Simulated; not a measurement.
Q: BaF2 (fluorite, Fm-3m) is relaxed with plane-wave PAW PBEsol. What lattice parameters of the conventional cell result?

A: a = 6.138 Å.

Q: Is it a metal or does it have a gap at this level?

A: A gap of 6.83 eV, indirect.

Measured, for comparison: gap (eV) 10.50 [temperature not stated; as given in Andrés Aguado, Andrés Ayuela, José M. López et al., Journal of the Physical Society of Japan (1999), arXiv:cond-mat/9901145] against 6.83. The calculation is for a static lattice.

The cell was relaxed with PBEsol under the symmetry of its start. Spin–orbit coupling is left out wherever it is not named.

Potentials: the later of the program's two PAW sets.
